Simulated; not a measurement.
# H2Cl (doublet): correlated methods under varied settings at distance Cl1–H2 along a hydrogen transfer = 1.871 Å

What do other methods and options give for H2Cl (doublet) at this geometry, and how long do they take?

Computed with an electronic-structure code, Gaussian basis. Level: the settings change from run to run.

10 further runs of the same task are left out: 2 for a mislabelled method, 7 that didn't finish, 1 set aside as unsound or not needed.

### 1 The system

The geometry derives from fragments relaxed apart (PBE0/def2-TZVP) and kept rigid, so it is no stationary point. A hydrogen atom is moved between rigid fragments.

3 atoms, charge 0, spin multiplicity 2.

Atoms are counted from 1 here; the program's logs count them from 0.

Bond lengths: H2–H3 0.745 Å.

### 2 NEVPT2(3,7)/def2-SVP

File in.yaml:

```yaml
crystal:
  periodic: [false, false, false]
  atoms:
    - {symbol: Cl, position_ang: [0.000000, 0.000000, -1.495667]}
    - {symbol: H, position_ang: [0.000000, 0.000000, 0.375333]}
    - {symbol: H, position_ang: [0.000000, 0.000000, 1.120333]}
basis:
  gaussian: {orbitals: def2-SVP}
magnetization: {spin_polarized: false, initial_magnetization: 1}
correlation: {method: sc_nevpt2, electrons: all, active_space: {window: {electrons: 3, orbitals: 7}}}
```

The run is started by

```
$ dft run in.yaml --threads 1 --pin off --events-out ev --progress --plain --max-ram 2393MiB
```

Standard output:

```text
Functional definition: HF
  name "HF"
  cite "Fock, Z. Phys. 61, 126 (1930) doi:10.1007/BF01340294"
  parent pbe
  exchange = exact_x
  correlation = 0
262 factors; integrals over basis functions are off by at most 1.4e-3 eV
mean field evaluation 1: about -12528.0465 eV, gradient 7.4e0 eV
mean field evaluation 2: about -12528.0471 eV, gradient 7.4e0 eV
mean field evaluation 4: about -12528.8214 eV, gradient 1.2e0 eV
mean field evaluation 8: about -12528.8497 eV, gradient 1.3e-4 eV
mean field evaluation 16: about -12528.4926 eV, gradient 1.9e-4 eV
mean field evaluation 32: about -12528.6583 eV, gradient 2.1e0 eV
mean field -12528.84967750 eV, -460.4267332888 hartree, gradient 1.6e-6 eV, S^2 0.750000; 7 other end points of the search recorded, 0 dependent functions left out
reference -12528.84967750 eV, -460.4267332888 hartree; 10, 9 occupied and 18, 19 virtual orbitals, 262 factors
state -12529.58815705 eV, -460.4538719117 hartree
state -12529.58815705 eV, -460.4538719117 hartree; corrected -12533.03814199 eV, -460.5806565199 hartree
Total energy: -12533.03814199 eV, -460.5806565199 hartree
```

It took 2.2 s on 1 thread of Arm Neoverse V1, shared host.

From the report: 147 determinants; active occupations 1.98, 1.00, 0.01, 0.01, 0.00, 0.00, 0.00.

### 3 MP2 on ROHF/6-31G

Edit in.yaml of step 2 so:

```diff
@@ -7,4 +7,4 @@
 basis:
-  gaussian: {orbitals: def2-SVP}
+  gaussian: {orbitals: 6-31G}
 magnetization: {spin_polarized: false, initial_magnetization: 1}
-correlation: {method: sc_nevpt2, electrons: all, active_space: {window: {electrons: 3, orbitals: 7}}}
+correlation: {method: mp2, electrons: outside_noble_gas}
```

Same command.

Standard output, shortened:

```text
Functional definition: HF
  name "HF"
  cite "Fock, Z. Phys. 61, 126 (1930) doi:10.1007/BF01340294"
  parent pbe
[...]
204 factors; integrals over basis functions are off by at most 1.1e-3 eV
[...]
mean field -12532.23629557 eV, -460.5511892072 hartree, gradient 6.2e-7 eV, S^2 0.750000; 7 other end points of the search recorded, 0 dependent functions left out
[...]
5 core orbitals not correlated: weight in the atoms' cores, before any rotation towards them, 1.000 or more for the frozen orbitals, at most 0.000 for the correlated occupied ones
reference -12532.23629557 eV, -460.5511892072 hartree; 5, 4 occupied and 7, 8 virtual orbitals, 204 factors
second order -1.23542250 eV of doubles, -0.02364609 eV of singles
Total energy: -12533.49536415 eV, -460.5974591244 hartree
```

Wall time 0.21 s (1 thread of Arm Neoverse V1, shared host).

### 4 CCSDT(Q) on UHF/6-31G

Edit in.yaml of step 3 so:

```diff
@@ -8,3 +8,6 @@
   gaussian: {orbitals: 6-31G}
-magnetization: {spin_polarized: false, initial_magnetization: 1}
-correlation: {method: mp2, electrons: outside_noble_gas}
+magnetization: {spin_polarized: true, initial_magnetization: 1}
+hamiltonian: {pseudopotentials: {relativity: scalar}}
+correlation: {method: ccsdt_q, electrons: valence}
+accuracy: high
+scf: {lower_state_search: light}
```

The command is unchanged.

Standard output, shortened:

```text
Functional definition: HF
  name "HF"
  cite "Fock, Z. Phys. 61, 126 (1930) doi:10.1007/BF01340294"
  parent pbe
[...]
321 factors; integrals over basis functions are off by at most 4.7e-9 eV
[...]
mean field -12566.27875265 eV, -461.8022264301 hartree, gradient 2.8e-8 eV, S^2 0.757860; 9 other end points of the search recorded, 0 dependent functions left out
determinant -12566.27875265 eV, -461.8022264301 hartree, with singles and doubles -12567.85405636 eV, -461.8601177739 hartree
determinant -12565.83362449 eV, -461.7858682719 hartree, with singles and doubles -12567.32062898 eV, -461.8405146793 hartree
determinant -12566.27875265 eV, -461.8022264301 hartree, with singles and doubles -12567.85404205 eV, -461.8601172481 hartree
determinant -12565.83362449 eV, -461.7858682719 hartree, with singles and doubles -12567.32057384 eV, -461.8405126529 hartree
5 core orbitals not correlated: weight in the atoms' cores, before any rotation towards them, 1.000 or more for the frozen orbitals, at most 0.000 for the correlated occupied ones
reference -12566.27875265 eV, -461.8022264301 hartree; 5, 4 occupied and 7, 8 virtual orbitals, 321 factors
second order -1.21626556 eV of doubles, -0.00000000 eV of singles
cycle   1  -1.45993333 eV  change   -2.4e-1 eV  update   3.8e-2
[...]
cycle  19  -1.58891285 eV  change  -7.1e-11 eV  update  7.3e-10
perturbative correction 0.00027496 eV, 0.0000101045 hartree
Total energy: -12567.86739054 eV, -461.8606077958 hartree
Relativity: scalar
```

It took 3 s on 1 thread of Arm Neoverse V1, shared host.

From the report: ⟨S²⟩ of the determinant 0.758 (pure doublet: 0.75); correlation -1.5886 eV; T1 0.009; largest double amplitude 0.05.

### 5 CASSCF(9,7)/6-31++G**

File in.yaml:

```yaml
crystal:
  periodic: [false, false, false]
  atoms:
    - {symbol: Cl, position_ang: [0.000000, 0.000000, -1.495667]}
    - {symbol: H, position_ang: [0.000000, 0.000000, 0.375333]}
    - {symbol: H, position_ang: [0.000000, 0.000000, 1.120333]}
basis:
  gaussian: {orbitals: "6-31++G**"}
magnetization: {spin_polarized: false, initial_magnetization: 1}
hamiltonian: {pseudopotentials: {relativity: scalar}}
correlation: {active_space: {window: {electrons: 9, orbitals: 7}}}
```

Launched as before.

Standard output:

```text
Functional definition: HF
  name "HF"
  cite "Fock, Z. Phys. 61, 126 (1930) doi:10.1007/BF01340294"
  parent pbe
  exchange = exact_x
  correlation = 0
305 factors; integrals over basis functions are off by at most 1.1e-3 eV
mean field evaluation 1: about -12565.6024 eV, gradient 7.4e0 eV
mean field evaluation 2: about -12565.6067 eV, gradient 7.4e0 eV
mean field evaluation 4: about -12566.3869 eV, gradient 1.3e0 eV
mean field evaluation 8: about -12566.4159 eV, gradient 1.3e-4 eV
mean field evaluation 16: about -12566.0333 eV, gradient 3.4e-5 eV
mean field evaluation 32: about -12566.2101 eV, gradient 1.9e0 eV
mean field evaluation 64: about -12566.0326 eV, gradient 2.9e-1 eV
mean field -12566.41588580 eV, -461.8072659805 hartree, gradient 2.4e-6 eV, S^2 0.750000; 9 other end points of the search recorded, 0 dependent functions left out
reference -12566.41588580 eV, -461.8072659805 hartree; 10, 9 occupied and 25, 26 virtual orbitals, 305 factors
state -12567.28939525 eV, -461.8393668606 hartree
Total energy: -12567.28939525 eV, -461.8393668606 hartree
Relativity: scalar
```

It took 6.5 s on 1 thread of Arm Neoverse V1, shared host.

From the report: 735 determinants; active occupations 2.00, 2.00, 1.99, 1.98, 1.00, 0.02, 0.01.

### 6 All runs side by side

Where basis and cores are those of an earlier FCI/6-31G run (-12533.8819 eV), and the state is the same kind, the miss against it is given.

```tsv
level	correlated	functions	energy (eV)	from FCI (meV)	time
NEVPT2(3,7)/def2-SVP	all	28	-12533.0381		2.2 s
MP2 on ROHF/6-31G	outside noble gas	17	-12533.4954	386.6	0.21 s
CCSDT(Q) on UHF/6-31G (relativity set)	valence	17	-12567.8674		3 s
CASSCF(9,7)/6-31++G** (relativity set)		35	-12567.2894		6.5 s
```

### 7 Summary of results

| quantity | value |
| --- | --- |
| runs | 4 |
| quickest | MP2 on ROHF/6-31G, 0.21 s |
| slowest | CASSCF(9,7)/6-31++G** (relativity set), 6.5 s |

**Reading.** Total energies in different bases, with other cores or another treatment of relativity can't be set against each other. CASSCF(9,7)/6-31++G** (relativity set) took 31 times as long as MP2 on ROHF/6-31G; the jobs differ in more than the method.
